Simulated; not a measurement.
# AlNH (doublet): correlated methods under varied settings at scale of all distances = 1.137

What do other methods and options give for AlNH (doublet) at this geometry, and how long do they take?

Computed with an electronic-structure code, Gaussian basis. Level: the settings change from run to run.

16 further runs of the same task are left out: 5 for a known fault of the program, 10 that didn't finish, 1 set aside as unsound or not needed.

## 1. The geometry

The geometry derives from a PBE0/def2-TZVP stationary point (not a proven minimum). All distances are scaled together.

3 atoms, charge 0, spin multiplicity 2.

Atoms are counted from 1 here; the program's logs count them from 0.

Bond lengths: Al1–N2 1.975 Å, N2–H3 1.156 Å. Angles: Al1–N2–H3 130.8°.

## 2. BCCD on ROHF/6-31G

in.yaml reads:

```yaml
crystal:
  periodic: [false, false, false]
  atoms:
    - {symbol: Al, position_ang: [0.000000, 0.037153, 0.723729]}
    - {symbol: N, position_ang: [0.000000, -0.121273, -1.245361]}
    - {symbol: H, position_ang: [0.000000, 0.690712, -2.067509]}
basis:
  gaussian: {orbitals: 6-31G, point_charges: [{charge: -1.00, position_ang: [4.283, 0.072, -0.538]}]}
magnetization: {spin_polarized: false, initial_magnetization: 1}
correlation: {method: bccd, electrons: outside_noble_gas}
accuracy: high
scf: {lower_state_search: full}
```

Run with:

```
$ dft run in.yaml --threads 1 --pin off --events-out ev --progress --plain --max-ram 2393MiB
```

The program printed, cut to the lines that bear on the results:

```text
Functional definition: HF
  name "HF"
  cite "Fock, Z. Phys. 61, 126 (1930) doi:10.1007/BF01340294"
  parent pbe
[...]
539 factors; integrals over basis functions are off by at most 3.8e-9 eV
[...]
mean field -8077.65384976 eV, -296.8483037482 hartree, gradient 1.7e-8 eV, S^2 0.750000; 14 other end points of the search recorded, 0 dependent functions left out
[...]
determinant -8077.65384976 eV, -296.8483037482 hartree, with singles and doubles -8081.48394655 eV, -296.9890572092 hartree
determinant -8077.24672632 eV, -296.8333422377 hartree, with singles and doubles -8081.21468428 eV, -296.9791620032 hartree
determinant -8077.65384976 eV, -296.8483037482 hartree, with singles and doubles -8081.49133177 eV, -296.9893286111 hartree
determinant -8077.24672632 eV, -296.8333422377 hartree, with singles and doubles -8081.23081131 eV, -296.9797546605 hartree
6 core orbitals not correlated: weight in the atoms' cores, before any rotation towards them, 1.000 or more for the frozen orbitals, at most 0.000 for the correlated occupied ones
reference -8077.65384976 eV, -296.8483037482 hartree; 5, 4 occupied and 13, 14 virtual orbitals, 539 factors
second order -3.16701260 eV of doubles, -0.02246975 eV of singles
cycle   1  -3.81841725 eV  change    1.9e-2 eV  update   1.3e-2
[...]
cycle  37  -3.81750071 eV  change   3.4e-11 eV  update  7.2e-10
Total energy: -8081.47135047 eV, -296.9885943117 hartree
```

Run time: 1.8 s. Hardware: 1 thread of Arm Neoverse V1, shared host.

From the report: correlation -3.8175 eV; largest double amplitude 0.07.

## 3. CCSDT(Q)/B on ROHF/def2-SVP

in.yaml reads:

```yaml
crystal:
  periodic: [false, false, false]
  atoms:
    - {symbol: Al, position_ang: [0.000000, 0.037153, 0.723729]}
    - {symbol: N, position_ang: [0.000000, -0.121273, -1.245361]}
    - {symbol: H, position_ang: [0.000000, 0.690712, -2.067509]}
basis:
  gaussian: {orbitals: def2-SVP}
magnetization: {spin_polarized: false, initial_magnetization: 1}
correlation: {method: ccsdt_q_b, electrons: outside_noble_gas, diis_vectors: 2}
output: {forces: true}
```

Launched as before.

The program printed, cut to the lines that bear on the results:

```text
Functional definition: HF
  name "HF"
  cite "Fock, Z. Phys. 61, 126 (1930) doi:10.1007/BF01340294"
  parent pbe
[...]
614 factors; integrals over basis functions are off by at most 1.5e-7 eV
[...]
mean field -8075.09213398 eV, -296.7541624298 hartree, gradient 1.9e-6 eV, S^2 0.750000; 10 other end points of the search recorded, 0 dependent functions left out
[...]
determinant -8075.09213398 eV, -296.7541624298 hartree, with singles and doubles -8080.87450447 eV, -296.9666606260 hartree
determinant -8074.78949824 eV, -296.7430407714 hartree, with singles and doubles -8080.70427344 eV, -296.9604047509 hartree
determinant -8070.11456887 eV, -296.5712402857 hartree, with singles and doubles -8076.84214415 eV, -296.8184741172 hartree
determinant -8075.09213398 eV, -296.7541624298 hartree, with singles and doubles -8080.87588361 eV, -296.9667113084 hartree
determinant -8074.78949824 eV, -296.7430407714 hartree, with singles and doubles -8080.72061872 eV, -296.9610054288 hartree
6 core orbitals not correlated: weight in the atoms' cores, before any rotation towards them, 1.000 or more for the frozen orbitals, at most 0.000 for the correlated occupied ones
reference -8075.09213398 eV, -296.7541624298 hartree; 5, 4 occupied and 26, 27 virtual orbitals, 614 factors
second order -4.95391521 eV of doubles, -0.06608645 eV of singles
cycle   1  -5.47007092 eV  change   -4.5e-1 eV  update   9.0e-2
[...]
cycle  49  -5.96890380 eV  change    2.9e-8 eV  update   1.3e-7
perturbative correction -0.01475710 eV, -0.0005423133 hartree
[...]
Total energy: -8081.07579488 eV, -296.9740579119 hartree
Atom 0 at     0.000000     0.037153     0.723729 Å, force    -0.000000    -0.088553    -1.705594 eV/Å
Atom 1 at     0.000000    -0.121273    -1.245361 Å, force     0.000000     2.530114    -0.884560 eV/Å
Atom 2 at     0.000000     0.690712    -2.067509 Å, force    -0.000000    -2.441561     2.590155 eV/Å
Dipole moment:    -0.000000     0.294030     0.000196 e Å
```

Run time: 1.7 min. Hardware: 1 thread of Arm Neoverse V1, shared host; peak memory 0.86 GiB.

From the report: correlation -5.9837 eV; T1 0.028; largest double amplitude 0.11.

## 4. CCSDT(Q)/B on ROHF/6-31G*

Edit in.yaml of step 3 so:

```diff
@@ -7,5 +7,5 @@
 basis:
-  gaussian: {orbitals: def2-SVP}
+  gaussian: {orbitals: "6-31G*"}
 magnetization: {spin_polarized: false, initial_magnetization: 1}
-correlation: {method: ccsdt_q_b, electrons: outside_noble_gas, diis_vectors: 2}
+correlation: {method: ccsdt_q_b, electrons: outside_noble_gas}
 output: {forces: true}
```

The command is unchanged.

The program printed, cut to the lines that bear on the results:

```text
Functional definition: HF
  name "HF"
  cite "Fock, Z. Phys. 61, 126 (1930) doi:10.1007/BF01340294"
  parent pbe
[...]
599 factors; integrals over basis functions are off by at most 1.3e-7 eV
[...]
mean field -8078.03078860 eV, -296.8621559950 hartree, gradient 2.1e-6 eV, S^2 0.750000; 10 other end points of the search recorded, 0 dependent functions left out
[...]
determinant -8078.03078860 eV, -296.8621559950 hartree, with singles and doubles -8083.76561791 eV, -297.0729070852 hartree
determinant -8077.70897630 eV, -296.8503296113 hartree, with singles and doubles -8083.58376952 eV, -297.0662242800 hartree
determinant -8073.09602954 eV, -296.6808069444 hartree, with singles and doubles -8079.69465455 eV, -296.9233019411 hartree
determinant -8078.03078860 eV, -296.8621559950 hartree, with singles and doubles -8083.76702098 eV, -297.0729586468 hartree
determinant -8077.70897630 eV, -296.8503296113 hartree, with singles and doubles -8083.59908975 eV, -297.0667872881 hartree
6 core orbitals not correlated: weight in the atoms' cores, before any rotation towards them, 1.000 or more for the frozen orbitals, at most 0.000 for the correlated occupied ones
reference -8078.03078860 eV, -296.8621559950 hartree; 5, 4 occupied and 25, 26 virtual orbitals, 599 factors
second order -4.88965464 eV of doubles, -0.06783990 eV of singles
cycle   1  -5.41534704 eV  change   -4.6e-1 eV  update   9.0e-2
[...]
cycle  31  -5.90823888 eV  change   -1.1e-8 eV  update   1.0e-7
perturbative correction -0.01550728 eV, -0.0005698822 hartree
[...]
Total energy: -8083.95453476 eV, -297.0798496513 hartree
Atom 0 at     0.000000     0.037153     0.723729 Å, force    -0.000000    -0.059179    -1.553629 eV/Å
Atom 1 at     0.000000    -0.121273    -1.245361 Å, force    -0.000000     2.361793    -0.937423 eV/Å
Atom 2 at     0.000000     0.690712    -2.067509 Å, force    -0.000000    -2.302614     2.491052 eV/Å
Dipole moment:    -0.000000     0.311424     0.016082 e Å
```

Run time: 85 s. Hardware: 1 thread of Arm Neoverse V1, shared host; peak memory 0.73 GiB.

From the report: correlation -5.9237 eV; T1 0.028; largest double amplitude 0.10.

## 5. The runs in one table

```
                                     level         correlated  functions  energy (eV)     time
BCCD on ROHF/6-31G (beside a point charge)  outside noble gas         24   -8081.4714    1.8 s
               CCSDT(Q)/B on ROHF/def2-SVP  outside noble gas         37   -8081.0758  1.7 min
                 CCSDT(Q)/B on ROHF/6-31G*  outside noble gas         36   -8083.9545     85 s
```

## 6. Summary of results

| quantity | value |
| --- | --- |
| runs | 3 |
| quickest | BCCD on ROHF/6-31G (beside a point charge), 1.8 s |
| slowest | CCSDT(Q)/B on ROHF/def2-SVP, 1.7 min |

Total energies in different bases, with other cores or another treatment of relativity can't be set against each other. CCSDT(Q)/B on ROHF/def2-SVP took 55 times as long as BCCD on ROHF/6-31G (beside a point charge); the jobs differ in more than the method.
